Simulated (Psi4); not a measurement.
# C3HN (cyanoacetylene): B3LYP/def2-SVPD

What is the vertical electron affinity of C3HN (cyanoacetylene) at B3LYP/def2-SVPD? 

Program for the calculation: Psi4 1.11.

4 further runs of the same task are left out: 4 set aside as unsound or not needed.

**Measured values to compare with.**

From NIST CCCBDB, for the gas: dipole moment 3.72 D.

The results are compared with them further down.

## (1) The molecule

C3HN has 5 atoms, charge 0, and is taken as a singlet. SMILES: `C#CC#N`. The shape is that of a PBE0-D4/def2-TZVP optimisation.

Bond lengths: C1–C2 1.201 Å, C2–C3 1.369 Å, C3–N4 1.154 Å, C1–H5 1.066 Å. Angles: C1–C2–C3 180.0°, C2–C3–N4 180.0°, C2–C1–H5 179.9°.

## (2) Energy and forces at B3LYP/def2-SVPD

input.dat reads:

```
memory 1600 MB

molecule mol {
  0 1
  C     -0.137800     1.253000     0.148800
  C     -0.000300     0.068900     0.002100
  C      0.157500    -1.280600    -0.165000
  N      0.291100    -2.418400    -0.305600
  H     -0.260600     2.303500     0.278300
  symmetry c1
}

set globals {
  puream true
  e_convergence 1e-09
  d_convergence 1e-08
  scf_type pk
  dft_radial_points 99
  dft_spherical_points 590
}

gradient("b3lyp/def2-SVPD")
```

Run with:

```
$ psi4 input.dat output.dat -n 1
```

output.dat:

```text
[...]
  Running in c1 symmetry.
[...]
  Nuclear repulsion =   77.250015080974137
[...]
  Multiplicity = 1
[...]
  Nalpha       = 13
  Nbeta        = 13
[...]
    Number of basis functions: 88
[...]
   @RKS iter   1:  -169.27116004045172   -5.03401e-01   6.59358e-03 DIIS/ADIIS
[...]
   @RKS iter  11:  -169.45430388303299   -3.41061e-13   1.35187e-09 DIIS
[...]
    Orbital Energies [Eh]
    ---------------------
    Doubly Occupied:
       1A    -14.362804     2A    -10.265308     3A    -10.256435
       4A    -10.252994     5A     -0.933012     6A     -0.814332
       7A     -0.688308     8A     -0.567638     9A     -0.415623
      10A     -0.415623    11A     -0.393908    12A     -0.324339
      13A     -0.324339
[...]
  @RKS Final Energy:  -169.45430388303299
   => Energetics <=
    Nuclear Repulsion Energy =             77.2500150809741370
    One-Electron Energy =                -379.7727788893091088
    Two-Electron Energy =                 151.9747087970315818
    DFT Exchange-Correlation Energy =     -18.9062488717296127
    Empirical Dispersion Energy =           0.0000000000000000
    VV10 Nonlocal Energy =                  0.0000000000000000
    Total Energy =                       -169.4543038830329920
[...]
 Multipole Moments:
 ------------------------------------------------------------------------------------
     Multipole            Electronic (a.u.)      Nuclear  (a.u.)        Total (a.u.)
 ------------------------------------------------------------------------------------
 L = 1.  Multiply by 2.5417464519 to convert [e a0] to [Debye]
 Dipole X            :          0.1430798           -0.3192847           -0.1762050
 Dipole Y            :         -1.2298584            2.7353105            1.5054521
 Dipole Z            :         -0.1521086            0.3381480            0.1860393
 Magnitude           :                                                    1.5271034
[...]
  -Total Gradient:
     Atom            X                  Y                   Z
    ------   -----------------  -----------------  -----------------
       1        0.002190970339    -0.018365871948    -0.002244723112
       2       -0.001915381891     0.016104171211     0.001992528295
       3        0.001416356211    -0.012159161300    -0.001524162239
       4       -0.002383591122     0.020490025460     0.002543866068
       5        0.000691620204    -0.006068988503    -0.000767488783
[...]
```

It took 19 s on 1 thread of AMD EPYC 7R43 (Zen 3), shared host; peak memory 0.97 GiB.

## (3) The doublet anion: a single-point energy at UB3LYP/def2-SVPD

c3hn.xyz reads:

```xyz
5
C3HN
C     -0.137800     1.253000     0.148800
C     -0.000300     0.068900     0.002100
C      0.157500    -1.280600    -0.165000
N      0.291100    -2.418400    -0.305600
H     -0.260600     2.303500     0.278300
```

run.py reads:

```python
import numpy as np
from ase.calculators.psi4 import Psi4
from ase.io import read

mol = read('c3hn.xyz')
calc = Psi4(atoms=mol, method='b3lyp', basis='def2-SVPD', memory='1600MB', num_threads=1, charge=-1, multiplicity=2, label='calc', reference='uks')
calc.psi4.set_options({'puream': True, 'e_convergence': 1e-09, 'd_convergence': 1e-08, 'scf_type': 'pk', 'dft_radial_points': 99, 'dft_spherical_points': 590, 'maxiter': 100})
mol.calc = calc

print(f'energy: {mol.get_potential_energy():.6f} eV')
```

Run with:

```
$ python run.py
```

calc.dat:

```text
[...]
  Running in c1 symmetry.
[...]
  Nuclear repulsion =   77.250015080974137
[...]
  Multiplicity = 2
[...]
  Nalpha       = 14
  Nbeta        = 13
[...]
    Number of basis functions: 88
[...]
   @UKS iter   1:  -169.07582946492766   -3.08071e-01   8.72804e-03 ADIIS/DIIS
[...]
   @UKS iter  16:  -169.43325006382923   -2.50111e-12   8.37516e-09 DIIS
[...]
   @S^2 Observed:                7.553281966E-01
[...]
    Orbital Energies [Eh]
    ---------------------
    Alpha Occupied:
       1A    -14.091024     2A    -10.002322     3A     -9.988699
       4A     -9.976793     5A     -0.681237     6A     -0.557863
       7A     -0.430471     8A     -0.317840     9A     -0.177683
      10A     -0.168215    11A     -0.157584    12A     -0.090638
      13A     -0.078294    14A      0.108656
    Alpha Virtual:
      15A      0.170341    16A      0.172859    17A      0.206386
      18A      0.259229    19A      0.306907    20A      0.317032
      21A      0.339845    22A      0.387827    23A      0.388112
      24A      0.390631    25A      0.395544    26A      0.406133
[...]
  @UKS Final Energy:  -169.43325006382923
   => Energetics <=
    Nuclear Repulsion Energy =             77.2500150809741370
    One-Electron Energy =                -386.3924083467413766
    Two-Electron Energy =                 158.8631995361720044
    DFT Exchange-Correlation Energy =     -19.1540563342340100
    Empirical Dispersion Energy =           0.0000000000000000
    VV10 Nonlocal Energy =                  0.0000000000000000
    Total Energy =                       -169.4332500638292345
[...]
 Multipole Moments:
 ------------------------------------------------------------------------------------
     Multipole            Electronic (a.u.)      Nuclear  (a.u.)        Total (a.u.)
 ------------------------------------------------------------------------------------
 L = 1.  Multiply by 2.5417464519 to convert [e a0] to [Debye]
 Dipole X            :          0.2301363           -0.3192847           -0.0891484
 Dipole Y            :         -1.9779859            2.7353105            0.7573246
 Dipole Z            :         -0.2448426            0.3381480            0.0933054
 Magnitude           :                                                    0.7682408
[...]
```

The script printed:

```text
energy: -4610.513573 eV
```

Wall time 29 s (1 thread of AMD EPYC 7R43 (Zen 3), shared host); peak memory 0.98 GiB.

## (4) Outcome

Level: B3LYP/def2-SVPD.

| quantity | value |
| --- | --- |
| singlet C3HN: total energy | -169.45430 Eh |
| singlet C3HN: dipole moment | 3.88 D |
| singlet C3HN: HOMO energy | -8.83 eV |
| singlet C3HN: LUMO energy | -1.85 eV |
| singlet C3HN: HOMO–LUMO gap | 6.97 eV |
| singlet C3HN: largest force on an atom | 1.069 eV/Å |
| doublet anion: total energy | -169.43325 Eh |
| doublet anion: HOMO energy (highest over α and β) | 2.96 eV |
| doublet anion: LUMO energy (lowest over α and β) | 4.64 eV |
| doublet anion: ⟨S²⟩ | 0.755 |
| vertical electron affinity (to the doublet anion) | -0.573 eV |

**Reading.** The anion lies 0.57 eV (55.3 kJ/mol) above the neutral: the electron isn't bound at this level, and such a value depends on the basis. The largest force (singlet C3HN) is 1.07 eV/Å: the shape isn't a stationary point for this species at this level. At B3LYP/def2-SVPD: Experiment gives 3.72 D for the dipole moment (NIST CCCBDB), so the computed value is 0.16 D (4 %) too high. The HOMO (doublet anion) lies at positive energy, 2.96 eV; only total energies tell whether the electron is bound.
